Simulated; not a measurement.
**(KCl)2 ring (K₂Cl₂): a spread of methods and bases**

How do the results and run time of (KCl)2 ring (K₂Cl₂) respond when the settings are drawn wide?

Program: an electronic-structure code, Gaussian basis. Level of theory: the settings change from run to run. These are calculated values, not measurements.

## 1. The geometry

The geometry comes from an earlier relaxation with PBE0-D4 in a triple-zeta def2 set; it is a stationary point.

4 atoms, charge 0, spin multiplicity 1.

Atoms are counted from 1 here; the program's logs count them from 0.

Bond lengths: K1–Cl2 2.880 Å, K1–Cl4 2.880 Å, Cl2–K3 2.879 Å, K3–Cl4 2.880 Å. Angles: Cl2–K1–Cl4 94.1°, K1–Cl2–K3 85.9°, Cl2–K3–Cl4 94.1°, K1–Cl4–K3 85.9°.

## 2. PBE/6-31G*

This run has unrestricted orbitals, a grid of angular degree 23, finite nuclei, relativity set to none, the search for lower states set to light.

The input, in.yaml:

```yaml
crystal:
  periodic: [false, false, false]
  atoms:
    - {symbol: K, position_ang: [-1.736707, 0.473211, -0.780877]}
    - {symbol: Cl, position_ang: [-0.788897, 0.293091, 1.932234]}
    - {symbol: K, position_ang: [1.736983, -0.472179, 0.780844]}
    - {symbol: Cl, position_ang: [0.788611, -0.294114, -1.932191]}
basis:
  gaussian: {orbitals: "6-31G*", final_grid: {core_spheres: 8, valence_spheres: 7, degree: 23}, nuclear_model: gaussian}
magnetization: {spin_polarized: true, initial_magnetization: 0}
hamiltonian: {xc: {name: PBE}, pseudopotentials: {relativity: none}}
scf: {lower_state_search: light}
```

Command:

```sh
$ dft run in.yaml --threads 4 --pin off --events-out ev --progress --plain --max-ram 3916MiB
```

Output:

```text
Functional definition: PBE
  name "PBE"
  cite "Perdew, Burke & Ernzerhof, Phys. Rev. Lett. 77, 3865 (1996) doi:10.1103/PhysRevLett.77.3865"
  parent pbe
  parameter kappa = 0.804
  parameter beta = 0.06672455060314922
  exchange = pbe_x(kappa = kappa, mu = beta*pi^2/3)
  correlation = pbe_c(beta = beta)
1226 factors; their error is unknown
mean field evaluation 1: about -57672.6524 eV, gradient 2.2e1 eV
mean field evaluation 2: about -57665.3354 eV, gradient 4.1e1 eV
mean field evaluation 4: about -57675.8785 eV, gradient 1.2e0 eV
mean field evaluation 8: about -57675.8522 eV, gradient 8.6e-2 eV
mean field -57675.85221740 eV, -2119.5484748927 hartree, gradient 5.1e-5 eV, S^2 0.000000; 0 other end points of the search recorded, 0 dependent functions left out
reference -57675.85232470 eV, -2119.5484788358 hartree; 36, 36 occupied and 72, 72 virtual orbitals, 1226 factors
Total energy: -57675.85232470 eV, -2119.5484788358 hartree
```

Run time: 1.1 s. Hardware: 4 threads of Arm Neoverse V2, shared host.

⟨S²⟩ 0.000.

## 3. SVWN5/ANO-RCC-VTZP

This run has atoms shaken by 0.03 Å, a grid of angular degree 23, a point charge of 2.00 e beside it.

The input, in.yaml:

```yaml
crystal:
  periodic: [false, false, false]
  atoms:
    - {symbol: K, position_ang: [-1.702510, 0.501900, -0.748162]}
    - {symbol: Cl, position_ang: [-0.778727, 0.340567, 1.967431]}
    - {symbol: K, position_ang: [1.644901, -0.442657, 0.759122]}
    - {symbol: Cl, position_ang: [0.801721, -0.312084, -1.910893]}
basis:
  gaussian: {orbitals: ANO-RCC-VTZP, final_grid: {core_spheres: 8, valence_spheres: 7, degree: 23}, point_charges: [{charge: 2.00, position_ang: [4.419, -0.511, 0.311]}]}
hamiltonian: {xc: {name: SVWN5}}
output: {forces: true}
```

Launched as before.

Output, shortened:

```text
Functional definition: SVWN5
  name "SVWN5"
  cite "Dirac, Proc. Camb. Phil. Soc. 26, 376 (1930) doi:10.1017/S0305004100016108"
  cite "Slater, Phys. Rev. 81, 385 (1951) doi:10.1103/PhysRev.81.385"
  cite "Vosko, Wilk & Nusair, Can. J. Phys. 58, 1200 (1980) doi:10.1139/p80-159"
[...]
1386 factors; their error is unknown
[...]
mean field -57730.21214376 eV, -2121.5461653400 hartree, gradient 1.5e-6 eV, S^2 0.000000; 6 other end points of the search recorded, 0 dependent functions left out
[...]
reference -57730.21221909 eV, -2121.5461681082 hartree; 36, 36 occupied and 108, 108 virtual orbitals, 1386 factors
Total energy: -57730.21221909 eV, -2121.5461681082 hartree
Relativity: scalar
Atom 0 at    -1.702510     0.501900    -0.748162 Å, force    -0.609736     0.125457    -0.065229 eV/Å
Atom 1 at    -0.778727     0.340567     1.967431 Å, force     0.522852    -0.432329    -0.339232 eV/Å
Atom 2 at     1.644901    -0.442657     0.759122 Å, force     2.013433     0.652061     0.081008 eV/Å
Atom 3 at     0.801721    -0.312084    -1.910893 Å, force     0.756206    -0.123133     0.332814 eV/Å
Dipole moment:    -3.983191     0.667469    -0.403835 e Å
```

Run time: 4.3 s. Hardware: 4 threads of Arm Neoverse V2, shared host.

Largest force 2.118 eV/Å, dipole 19.50 D.

## 4. HSE06/6-31G

This run has charge -1, multiplicity 2, D4 dispersion.

The input, in.yaml:

```yaml
crystal:
  periodic: [false, false, false]
  atoms:
    - {symbol: K, position_ang: [-1.736707, 0.473211, -0.780877]}
    - {symbol: Cl, position_ang: [-0.788897, 0.293091, 1.932234]}
    - {symbol: K, position_ang: [1.736983, -0.472179, 0.780844]}
    - {symbol: Cl, position_ang: [0.788611, -0.294114, -1.932191]}
basis:
  gaussian: {orbitals: 6-31G}
total_charge: -1
magnetization: {spin_polarized: true, initial_magnetization: 1}
hamiltonian: {xc: {name: HSE06}, dispersion: d4}
output: {forces: true}
```

The command is unchanged.

Output, shortened:

```text
Functional definition: HSE06
  name "HSE06"
  cite "Heyd, Scuseria & Ernzerhof, J. Chem. Phys. 118, 8207 (2003) doi:10.1063/1.1564060"
  cite "Krukau, Vydrov, Izmaylov & Scuseria, J. Chem. Phys. 125, 224106 (2006) doi:10.1063/1.2404663"
  cite "Heyd & Scuseria, J. Chem. Phys. 120, 7274 (2004) doi:10.1063/1.1668634"
  cite "Ernzerhof & Perdew, J. Chem. Phys. 109, 3313 (1998) doi:10.1063/1.476928"
  cite "Perdew, Burke & Ernzerhof, Phys. Rev. Lett. 77, 3865 (1996) doi:10.1103/PhysRevLett.77.3865"
  parent pbe
[...]
  # The whole range is PBE's own exchange, as in plane waves. The composition of these papers is wPBEh.
[...]
866 factors; integrals over basis functions are off by at most 2.9e-4 eV
84 factors; integrals over basis functions are off by at most 5.8e-6 eV
[...]
mean field -57679.81415394 eV, -2119.6940733752 hartree, gradient 2.3e-5 eV, S^2 0.750103; 7 other end points of the search recorded, 0 dependent functions left out
[...]
reference -57679.81419893 eV, -2119.6940750284 hartree; 37, 36 occupied and 47, 48 virtual orbitals, 866 factors
Total energy: -57679.89674492 eV, -2119.6971085374 hartree
Atom 0 at    -1.736707     0.473211    -0.780877 Å, force    -0.155494     0.042190    -0.069824 eV/Å
Atom 1 at    -0.788897     0.293091     1.932234 Å, force    -0.035706     0.013419     0.087333 eV/Å
Atom 2 at     1.736983    -0.472179     0.780844 Å, force     0.155470    -0.042447     0.069835 eV/Å
Atom 3 at     0.788611    -0.294114    -1.932191 Å, force     0.035730    -0.013162    -0.087344 eV/Å
Dipole moment:     0.000160     0.000169     0.000043 e Å
```

Wall time 7.5 s (4 threads of Arm Neoverse V2, shared host).

Largest force 0.176 eV/Å, ⟨S²⟩ 0.750.

## 5. The runs in one table

| level | charge | multiplicity | geometry | functions | energy (eV) | time |
| --- | --- | --- | --- | --- | --- | --- |
| PBE/6-31G* | 0 | 1 | relaxed | 108 | -57675.852 | 1.1 s |
| SVWN5/ANO-RCC-VTZP | 0 | 1 | shaken, point charge | 144 | -57730.212 | 4.3 s |
| HSE06/6-31G | -1 | 2 | relaxed | 84 | -57679.897 | 7.5 s |

## 6. Summary of results

```
quantity               value
    runs                   3
quickest   PBE/6-31G*, 1.1 s
 slowest  HSE06/6-31G, 7.5 s
```

The runs differ in state or geometry as well as level, so their energies can't be set against each other. HSE06/6-31G took 7 times as long as PBE/6-31G*. The jobs differ in tasks and options as well as level.
